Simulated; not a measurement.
# CH₄Si (singlet): correlated methods under varied settings at scale of all distances = 1.514

What do other methods and options give for CH₄Si (singlet) at this geometry, and how long do they take?

Program: an electronic-structure code, Gaussian basis. Level of theory: the settings change from run to run. These are calculated values, not measurements.

21 further runs of the same task are left out: 1 for a mislabelled method, 18 that didn't finish, 2 set aside as unsound or not needed.

## Step 1: The system

The geometry derives from a PBE0/def2-TZVP stationary point (not a proven minimum). All distances are scaled together.

6 atoms, charge 0, spin multiplicity 1.

Atoms are counted from 1 here; the program's logs count them from 0.

No contacts short enough for the rule that draws bonds.

## Step 2: CCSD on RHF/def2-SVP

in.yaml

```yaml
crystal:
  periodic: [false, false, false]
  atoms:
    - {symbol: Si, position_ang: [0.000000, 0.000000, 0.802252]}
    - {symbol: C, position_ang: [0.000000, 0.000000, -1.769701]}
    - {symbol: H, position_ang: [0.000000, 1.884106, 2.010029]}
    - {symbol: H, position_ang: [0.000000, -1.884106, 2.010029]}
    - {symbol: H, position_ang: [0.000000, 1.389050, -2.643155]}
    - {symbol: H, position_ang: [0.000000, -1.389050, -2.643155]}
basis:
  gaussian: {orbitals: def2-SVP, point_charges: [{charge: -0.50, position_ang: [2.531, 0.741, 0.822]}]}
magnetization: {spin_polarized: false}
correlation: {method: ccsd, electrons: outside_noble_gas}
```

Run with:

```console
> dft run in.yaml --threads 1 --pin off --events-out ev --progress --plain --max-ram 2393MiB
```

What it wrote, shortened:

```text
Functional definition: HF
  name "HF"
  cite "Fock, Z. Phys. 61, 126 (1930) doi:10.1007/BF01340294"
  parent pbe
[...]
520 factors; integrals over basis functions are off by at most 1.1e-3 eV
[...]
mean field -8937.62112202 eV, -328.4515180971 hartree, gradient 1.1e-6 eV, S^2 0.000000; 7 other end points of the search recorded, 0 dependent functions left out; unrestricted orbitals would lower it
[...]
determinant -8937.62112202 eV, -328.4515180971 hartree, with singles and doubles -8946.01856044 eV, -328.7601182669 hartree
determinant -8936.30109609 eV, -328.4030080389 hartree, with singles and doubles -8945.92617494 eV, -328.7567231626 hartree
determinant -8937.62112202 eV, -328.4515180971 hartree, with singles and doubles -8945.99827145 eV, -328.7593726605 hartree
determinant -8936.30109609 eV, -328.4030080389 hartree, with singles and doubles -8945.92284525 eV, -328.7566007988 hartree
unrestricted determinant -8940.17742669 eV, -328.5454605609 hartree, S^2 1.9282
6 core orbitals not correlated: weight in the atoms' cores, before any rotation towards them, 1.000 or more for the frozen orbitals, at most 0.000 for the correlated occupied ones
reference -8937.62112202 eV, -328.4515180971 hartree; 6, 6 occupied and 40, 40 virtual orbitals, 520 factors
second order -6.32056294 eV of doubles, -0.00000000 eV of singles
cycle   1  -8.37714841 eV  change    1.0e-6 eV  update   7.5e-6
[...]
cycle   5  -8.37713554 eV  change    6.7e-6 eV  update   5.8e-6
Total energy: -8945.99825756 eV, -328.7593721501 hartree
```

Wall time 4.4 s (1 thread of Arm Neoverse V1, shared host).

From the report: correlation -8.3771 eV; T1 0.060; largest double amplitude 0.09.

## Step 3: BCCD(T) on RHF/6-31G

in.yaml, as its differences from that of step 2:

```diff
@@ -10,4 +10,7 @@
 basis:
-  gaussian: {orbitals: def2-SVP, point_charges: [{charge: -0.50, position_ang: [2.531, 0.741, 0.822]}]}
+  gaussian: {orbitals: 6-31G}
 magnetization: {spin_polarized: false}
-correlation: {method: ccsd, electrons: outside_noble_gas}
+hamiltonian: {pseudopotentials: {relativity: scalar}}
+correlation: {method: bccd_t, electrons: outside_noble_gas, diis_vectors: 1}
+scf: {lower_state_search: full}
+output: {forces: true}
```

Same command.

What it wrote, shortened:

```text
Functional definition: HF
  name "HF"
  cite "Fock, Z. Phys. 61, 126 (1930) doi:10.1007/BF01340294"
  parent pbe
[...]
398 factors; integrals over basis functions are off by at most 2.9e-4 eV
[...]
mean field -8954.51863508 eV, -329.0724902485 hartree, gradient 4.7e-6 eV, S^2 0.000000; 9 other end points of the search recorded, 0 dependent functions left out; unrestricted orbitals would lower it
[...]
determinant -8954.51863508 eV, -329.0724902485 hartree, with singles and doubles -8961.04425564 eV, -329.3123023808 hartree
determinant -8953.11129111 eV, -329.0207713113 hartree, with singles and doubles -8961.33845464 eV, -329.3231139948 hartree
determinant -8954.51863508 eV, -329.0724902485 hartree, with singles and doubles -8961.05202999 eV, -329.3125880828 hartree
determinant -8953.11129111 eV, -329.0207713113 hartree, with singles and doubles -8961.81109000 eV, -329.3404830237 hartree
[...]
second order -6.80386574 eV of doubles, -0.00000000 eV of singles
cycle   1  -7.99180605 eV  change    7.1e-1 eV  update   2.2e-1
[...]
cycle  33  -8.72318331 eV  change    4.3e-6 eV  update   8.5e-7
perturbative correction -0.81786136 eV, -0.0300558506 hartree
WARN: these amplitudes may be one of several solutions (largest doubles amplitude 0.47, level shift 1.63 eV)
[...]
Total energy: -8962.65233577 eV, -329.3713982358 hartree
Relativity: scalar
Atom 0 at     0.000000     0.000000     0.802252 Å, force     0.000000     0.000000    -0.679353 eV/Å
Atom 1 at     0.000000     0.000000    -1.769701 Å, force    -0.000000     0.000000    -1.223781 eV/Å
Atom 2 at     0.000000     1.884106     2.010029 Å, force    -0.000000    -1.708369    -1.175609 eV/Å
Atom 3 at     0.000000    -1.884106     2.010029 Å, force    -0.000000     1.708369    -1.175609 eV/Å
Atom 4 at     0.000000     1.389050    -2.643155 Å, force     0.000000    -3.303451     2.127176 eV/Å
Atom 5 at     0.000000    -1.389050    -2.643155 Å, force     0.000000     3.303451     2.127176 eV/Å
Dipole moment:    -0.000000    -0.000000     0.000286 e Å
```

Run time: 4.5 s. Hardware: 1 thread of Arm Neoverse V1, shared host.

From the report: correlation -9.5410 eV; largest double amplitude 0.47. The report flags that the cluster equations may have other roots.

## Step 4: CCSDT on RHF/6-31G

in.yaml, as its differences from that of step 3:

```diff
@@ -12,5 +12,2 @@
 magnetization: {spin_polarized: false}
-hamiltonian: {pseudopotentials: {relativity: scalar}}
-correlation: {method: bccd_t, electrons: outside_noble_gas, diis_vectors: 1}
-scf: {lower_state_search: full}
-output: {forces: true}
+correlation: {method: ccsdt, electrons: all}
```

The command is unchanged.

What it wrote, shortened:

```text
Functional definition: HF
  name "HF"
  cite "Fock, Z. Phys. 61, 126 (1930) doi:10.1007/BF01340294"
  parent pbe
[...]
677 factors; integrals over basis functions are off by at most 7.8e-8 eV
[...]
mean field -8939.28422308 eV, -328.5126359338 hartree, gradient 5.2e-6 eV, S^2 0.000000; 9 other end points of the search recorded, 0 dependent functions left out; unrestricted orbitals would lower it
[...]
determinant -8939.28422308 eV, -328.5126359338 hartree, with singles and doubles -8945.93135900 eV, -328.7569136733 hartree
determinant -8937.90926459 eV, -328.4621071412 hartree, with singles and doubles -8946.26532515 eV, -328.7691867029 hartree
determinant -8939.28422308 eV, -328.5126359338 hartree, with singles and doubles -8945.93919244 eV, -328.7572015467 hartree
determinant -8937.90926459 eV, -328.4621071412 hartree, with singles and doubles -8946.73080930 eV, -328.7862929296 hartree
determinant -8937.90926459 eV, -328.4621071412 hartree, with singles and doubles -8946.26532536 eV, -328.7691867107 hartree
determinant -8937.90926459 eV, -328.4621071412 hartree, with singles and doubles -8946.73081322 eV, -328.7862930741 hartree
unrestricted determinant -8941.80207149 eV, -328.6051651560 hartree, S^2 2.0589
reference -8937.90926459 eV, -328.4621071412 hartree; 12, 12 occupied and 18, 18 virtual orbitals, 677 factors
second order -7.02135397 eV of doubles, -0.00000000 eV of singles
cycle   1  -6.89627025 eV  change   -6.9e-1 eV  update   2.2e-1
[...]
cycle  28  -9.58637871 eV  change   -8.2e-8 eV  update   7.8e-7
WARN: these amplitudes may be one of several solutions (largest doubles amplitude 0.55, level shift 1.85 eV)
Total energy: -8947.49564330 eV, -328.8144000609 hartree
```

Wall time 15 s (1 thread of Arm Neoverse V1, shared host).

From the report: correlation -9.5864 eV; T1 0.072; largest double amplitude 0.55. The report flags that the cluster equations may have other roots.

## Step 5: MP2 on UHF/cc-pVDZ

in.yaml, as its differences from that of step 4:

```diff
@@ -10,4 +10,6 @@
 basis:
-  gaussian: {orbitals: 6-31G}
-magnetization: {spin_polarized: false}
-correlation: {method: ccsdt, electrons: all}
+  gaussian: {orbitals: cc-pVDZ, point_charges: [{charge: 1.00, position_ang: [3.312, -0.179, -0.995]}]}
+magnetization: {spin_polarized: true, initial_magnetization: 0}
+correlation: {method: mp2, electrons: valence}
+accuracy: high
+scf: {lower_state_search: off}
```

The command is unchanged.

What it wrote, shortened:

```text
Functional definition: HF
  name "HF"
  cite "Fock, Z. Phys. 61, 126 (1930) doi:10.1007/BF01340294"
  parent pbe
[...]
1088 factors; integrals over basis functions are off by at most 3.8e-9 eV
[...]
mean field -8943.21848005 eV, -328.6572172105 hartree, gradient 9.9e-8 eV, S^2 2.004179; 0 other end points of the search recorded, 0 dependent functions left out
6 core orbitals not correlated: weight in the atoms' cores, before any rotation towards them, 1.000 or more for the frozen orbitals, at most 0.000 for the correlated occupied ones
reference -8943.21848005 eV, -328.6572172105 hartree; 6, 6 occupied and 40, 40 virtual orbitals, 1088 factors
second order -4.92502896 eV of doubles, -0.00000000 eV of singles
Total energy: -8948.14350901 eV, -328.8382086865 hartree
Checks for a lower state left out: stability, starts, cluster_reference, orbital_swaps, neighbouring_geometries, increment
```

It took 0.9 s on 1 thread of Arm Neoverse V1, shared host.

From the report: ⟨S²⟩ of the determinant 2.004 (pure singlet: 0.00). The determinant is far from a pure spin state, so its energy mixes those of several spin states (harmless only where they are near-degenerate, as at dissociation).

## Step 6: CISD/cc-pVDZ

in.yaml, as its differences from that of step 5:

```diff
@@ -10,6 +10,5 @@
 basis:
-  gaussian: {orbitals: cc-pVDZ, point_charges: [{charge: 1.00, position_ang: [3.312, -0.179, -0.995]}]}
-magnetization: {spin_polarized: true, initial_magnetization: 0}
-correlation: {method: mp2, electrons: valence}
+  gaussian: {orbitals: cc-pVDZ}
+hamiltonian: {pseudopotentials: {relativity: scalar}}
+correlation: {active_space: {ras: {orbitals: [6, 0, 40], electrons: 12, max_holes: 2, max_particles: 2}, fixed_orbitals: true}}
 accuracy: high
-scf: {lower_state_search: off}
```

The command is unchanged.

What it wrote:

```text
Functional definition: HF
  name "HF"
  cite "Fock, Z. Phys. 61, 126 (1930) doi:10.1007/BF01340294"
  parent pbe
  exchange = exact_x
  correlation = 0
1087 factors; integrals over basis functions are off by at most 3.8e-9 eV
mean field evaluation 1: about -8953.9695 eV, gradient 1.8e1 eV
mean field evaluation 2: about -8953.9715 eV, gradient 1.8e1 eV
mean field evaluation 4: about -8955.9051 eV, gradient 1.8e0 eV
mean field evaluation 8: about -8955.9509 eV, gradient 1.3e-3 eV
mean field evaluation 16: about -8952.1768 eV, gradient 4.9e0 eV
mean field evaluation 32: about -8954.5630 eV, gradient 2.3e-8 eV
mean field evaluation 64: about -8954.1622 eV, gradient 1.7e0 eV
mean field evaluation 96: about -8955.9476 eV, gradient 2.4e-1 eV
mean field -8955.95094743 eV, -329.1251267564 hartree, gradient 2.5e-8 eV, S^2 0.000000; 7 other end points of the search recorded, 0 dependent functions left out
reference -8955.95094743 eV, -329.1251267564 hartree; 12, 12 occupied and 40, 40 virtual orbitals, 1087 factors
state -8963.20424243 eV, -329.3916804311 hartree
Total energy: -8963.20424243 eV, -329.3916804311 hartree
Relativity: scalar
```

Wall time 2.5 s (1 thread of Arm Neoverse V1, shared host).

From the report: 23,609 determinants.

## Step 7: BCCD/6-31G*

in.yaml, as its differences from that of step 6:

```diff
@@ -10,5 +10,5 @@
 basis:
-  gaussian: {orbitals: cc-pVDZ}
-hamiltonian: {pseudopotentials: {relativity: scalar}}
-correlation: {active_space: {ras: {orbitals: [6, 0, 40], electrons: 12, max_holes: 2, max_particles: 2}, fixed_orbitals: true}}
-accuracy: high
+  gaussian: {orbitals: "6-31G*"}
+magnetization: {spin_polarized: true, initial_magnetization: 0}
+hamiltonian: {xc: {name: PBE0}}
+correlation: {method: bccd, electrons: outside_noble_gas}
```

Launched as before.

What it wrote, shortened:

```text
Functional definition: PBE0
  name "PBE0"
  cite "Adamo & Barone, J. Chem. Phys. 110, 6158 (1999) doi:10.1063/1.478522"
  cite "Perdew, Burke & Ernzerhof, Phys. Rev. Lett. 77, 3865 (1996) doi:10.1103/PhysRevLett.77.3865"
  parent pbe
[...]
435 factors; integrals over basis functions are off by at most 7.6e-4 eV
[...]
mean field -8960.99971439 eV, -329.3106655200 hartree, gradient 1.6e-6 eV, S^2 1.148807; 9 other end points of the search recorded, 0 dependent functions left out
6 core orbitals not correlated: weight in the atoms' cores, before any rotation towards them, 1.000 or more for the frozen orbitals, at most 0.000 for the correlated occupied ones
reference -8940.90455599 eV, -328.5721820697 hartree; 6, 6 occupied and 30, 30 virtual orbitals, 435 factors
second order -6.12822060 eV of doubles, -0.41828719 eV of singles
cycle   1  -6.83271833 eV  change   -2.9e-1 eV  update   1.5e-1
[...]
cycle  20  -7.61670503 eV  change   -3.1e-6 eV  update   8.6e-6
WARN: the results are in doubt because among natural orbitals full CI differs from the method by +0.098 eV
Total energy: -8948.52126102 eV, -328.8520908170 hartree
In doubt: among natural orbitals full CI differs from the method by +0.098 eV
```

Wall time 13 s (1 thread of Arm Neoverse V1, shared host).

From the report: ⟨S²⟩ of the determinant 1.149 (pure singlet: 0.00); correlation -7.6167 eV; largest double amplitude 0.12. The determinant is far from a pure spin state, so its energy mixes those of several spin states (harmless only where they are near-degenerate, as at dissociation). Mind the lines of doubt at the end of the log.

## Step 8: BCCD on RHF/cc-pVDZ

in.yaml, as its differences from that of step 7:

```diff
@@ -10,5 +10,5 @@
 basis:
-  gaussian: {orbitals: "6-31G*"}
-magnetization: {spin_polarized: true, initial_magnetization: 0}
-hamiltonian: {xc: {name: PBE0}}
-correlation: {method: bccd, electrons: outside_noble_gas}
+  gaussian: {orbitals: cc-pVDZ}
+magnetization: {spin_polarized: false}
+correlation: {method: bccd, electrons: all, diis_vectors: 12}
+scf: {lower_state_search: off}
```

The command is unchanged.

What it wrote, shortened:

```text
Functional definition: HF
  name "HF"
  cite "Fock, Z. Phys. 61, 126 (1930) doi:10.1007/BF01340294"
  parent pbe
[...]
496 factors; integrals over basis functions are off by at most 1.3e-3 eV
[...]
mean field -8940.77962470 eV, -328.5675909297 hartree, gradient 1.8e-6 eV, S^2 0.000000; 0 other end points of the search recorded, 0 dependent functions left out
reference -8940.77962470 eV, -328.5675909297 hartree; 12, 12 occupied and 40, 40 virtual orbitals, 496 factors
second order -6.71603947 eV of doubles, -0.00000000 eV of singles
cycle   1  -7.89156044 eV  change    -1.2e0 eV  update   1.3e-1
[...]
cycle  15  -8.78467556 eV  change   -1.5e-5 eV  update   1.4e-5
Total energy: -8949.56430026 eV, -328.8904218021 hartree
Checks for a lower state left out: stability, starts, cluster_reference, orbital_swaps, neighbouring_geometries, increment
```

Wall time 1.1 s (1 thread of Arm Neoverse V1, shared host).

From the report: correlation -8.7847 eV; largest double amplitude 0.11.

## Step 9: BCCD(T)/6-31G

in.yaml, as its differences from that of step 8:

```diff
@@ -10,5 +10,6 @@
 basis:
-  gaussian: {orbitals: cc-pVDZ}
-magnetization: {spin_polarized: false}
-correlation: {method: bccd, electrons: all, diis_vectors: 12}
-scf: {lower_state_search: off}
+  gaussian: {orbitals: 6-31G}
+magnetization: {spin_polarized: true, initial_magnetization: 0}
+hamiltonian: {xc: {name: PBE}}
+correlation: {method: bccd_t, electrons: outside_noble_gas}
+scf: {omitted_lower_state_checks: [cluster_reference]}
```

Same command.

What it wrote, shortened:

```text
Functional definition: PBE
  name "PBE"
  cite "Perdew, Burke & Ernzerhof, Phys. Rev. Lett. 77, 3865 (1996) doi:10.1103/PhysRevLett.77.3865"
  parent pbe
[...]
395 factors; integrals over basis functions are off by at most 2.9e-4 eV
[...]
mean field -8960.66756918 eV, -329.2984594089 hartree, gradient 1.8e-6 eV, S^2 1.061595; 16 other end points of the search recorded, 0 dependent functions left out
6 core orbitals not correlated: weight in the atoms' cores, before any rotation towards them, 1.000 or more for the frozen orbitals, at most 0.000 for the correlated occupied ones
reference -8939.74253707 eV, -328.5294786622 hartree; 6, 6 occupied and 18, 18 virtual orbitals, 395 factors
second order -5.19209913 eV of doubles, -0.69600011 eV of singles
cycle   1  -5.99950889 eV  change   -8.2e-1 eV  update   1.2e-1
[...]
cycle  23  -6.90875101 eV  change    5.0e-7 eV  update   2.3e-6
perturbative correction -0.34169070 eV, -0.0125569018 hartree
WARN: in the space of 8 natural orbitals, full CI finds another state of this spin 0.332 eV below this run's state, or below the method's energy where it doesn't find this run's state
WARN: the results are in doubt because among natural orbitals full CI differs from the method by +0.213 eV
Total energy: -8946.99297878 eV, -328.7959274806 hartree
In doubt: among natural orbitals full CI differs from the method by +0.213 eV
Checks for a lower state left out: cluster_reference
```

Wall time 12 s (1 thread of Arm Neoverse V1, shared host).

From the report: ⟨S²⟩ of the determinant 1.062 (pure singlet: 0.00); correlation -7.2504 eV; largest double amplitude 0.13. The determinant is far from a pure spin state, so its energy mixes those of several spin states (harmless only where they are near-degenerate, as at dissociation). The program marks this result as in doubt; its last lines say why.

## Step 10: BCCD(T) on UHF/cc-pVDZ

in.yaml, as its differences from that of step 9:

```diff
@@ -10,6 +10,8 @@
 basis:
-  gaussian: {orbitals: 6-31G}
+  gaussian: {orbitals: cc-pVDZ}
 magnetization: {spin_polarized: true, initial_magnetization: 0}
-hamiltonian: {xc: {name: PBE}}
+hamiltonian: {pseudopotentials: {relativity: none}}
 correlation: {method: bccd_t, electrons: outside_noble_gas}
+accuracy: high
 scf: {omitted_lower_state_checks: [cluster_reference]}
+output: {forces: true}
```

Same command.

What it wrote, shortened:

```text
Functional definition: HF
  name "HF"
  cite "Fock, Z. Phys. 61, 126 (1930) doi:10.1007/BF01340294"
  parent pbe
[...]
1088 factors; integrals over basis functions are off by at most 3.8e-9 eV
[...]
mean field -8943.12745713 eV, -328.6538721800 hartree, gradient 1.0e-8 eV, S^2 1.967904; 22 other end points of the search recorded, 0 dependent functions left out
6 core orbitals not correlated: weight in the atoms' cores, before any rotation towards them, 1.000 or more for the frozen orbitals, at most 0.000 for the correlated occupied ones
reference -8943.12745713 eV, -328.6538721800 hartree; 6, 6 occupied and 40, 40 virtual orbitals, 1088 factors
second order -4.91268682 eV of doubles, -0.00000000 eV of singles
cycle   1  -5.91037798 eV  change    -1.0e0 eV  update   1.3e-1
[...]
cycle  41  -7.09445031 eV  change   6.9e-10 eV  update   1.2e-9
perturbative correction -0.49524842 eV, -0.0182000436 hartree
[...]
Total energy: -8950.71715586 eV, -328.9327884638 hartree
Atom 0 at     0.000000     0.000000     0.802252 Å, force    -0.000000    -0.000000    -0.568335 eV/Å
Atom 1 at     0.000000     0.000000    -1.769701 Å, force     0.000000    -0.000000    -1.654021 eV/Å
Atom 2 at     0.000000     1.884106     2.010029 Å, force     0.000000    -1.259208    -0.908662 eV/Å
Atom 3 at     0.000000    -1.884106     2.010029 Å, force     0.000000     1.259208    -0.908662 eV/Å
Atom 4 at     0.000000     1.389050    -2.643155 Å, force    -0.000000    -3.521978     2.019840 eV/Å
Atom 5 at     0.000000    -1.389050    -2.643155 Å, force    -0.000000     3.521978     2.019840 eV/Å
Dipole moment:     0.000000     0.000000     0.077890 e Å
Checks for a lower state left out: cluster_reference
```

Wall time 31 s (1 thread of Arm Neoverse V1, shared host); peak memory 0.45 GiB.

From the report: ⟨S²⟩ of the determinant 1.968 (pure singlet: 0.00); correlation -7.5897 eV; largest double amplitude 0.10. The determinant is far from a pure spin state, so its energy mixes those of several spin states (harmless only where they are near-degenerate, as at dissociation).

## Step 11: The runs in one table

 † marks a result that the program doubts.

```tsv
level	correlated	functions	energy (eV)	time
CCSD on RHF/def2-SVP (beside a point charge)	outside noble gas	52	-8945.9983	4.4 s
BCCD(T) on RHF/6-31G (relativity set) †	outside noble gas	30	-8962.6523	4.5 s
CCSDT on RHF/6-31G †	all	30	-8947.4956	15 s
MP2 on UHF/cc-pVDZ (beside a point charge)	valence	52	-8948.1435	0.9 s
CISD/cc-pVDZ (relativity set)	outside noble gas	52	-8963.2042	2.5 s
BCCD/6-31G* (on PBE0 orbitals) †	outside noble gas	42	-8948.5213	13 s
BCCD on RHF/cc-pVDZ	all	52	-8949.5643	1.1 s
BCCD(T)/6-31G (on PBE orbitals) †	outside noble gas	30	-8946.9930	12 s
BCCD(T) on UHF/cc-pVDZ	outside noble gas	52	-8950.7172	31 s
```

## Step 12: Results

| quantity | value |
| --- | --- |
| runs | 9 |
| quickest | MP2 on UHF/cc-pVDZ (beside a point charge), 0.9 s |
| slowest | BCCD(T) on UHF/cc-pVDZ, 31 s |

In words: Total energies in different bases, with other cores or another treatment of relativity can't be set against each other. BCCD(T) on UHF/cc-pVDZ took 34 times as long as MP2 on UHF/cc-pVDZ (beside a point charge); the jobs differ in more than the method.
